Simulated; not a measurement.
In r²SCAN+D4 (plane waves, PAW), In in the body-centred tetragonal structure (I4/mmm) relaxes to a = 3.206 Å, c = 5.023 Å. In has 12 nearest neighbours from 3.21 Å (cuboctahedral).

Electronic character: metallic (no gap).

Measured, for comparison: V (Å³/atom) 25.70 [static lattice; 0 K; as given in K. Lejaeghere, V. Van Speybroeck, G. Van Oost et al., Critical reviews in solid state and materials sciences (2013), arXiv:1204.2733] against 25.82. The calculation is for a static lattice.

The cell was relaxed with r²SCAN+D4 under the symmetry of its start. The pairwise dispersion correction was not fitted to metals. Axis ratios of metals converge slowly with the k-mesh, so a and c are less sure than the volume. Spin–orbit coupling is left out wherever it is not named.

Potentials: the earlier of the program's two PAW sets. The files were generated under PBE; for other functionals the program regenerates the frozen cores, and for LDA and PBEsol the local potential too.
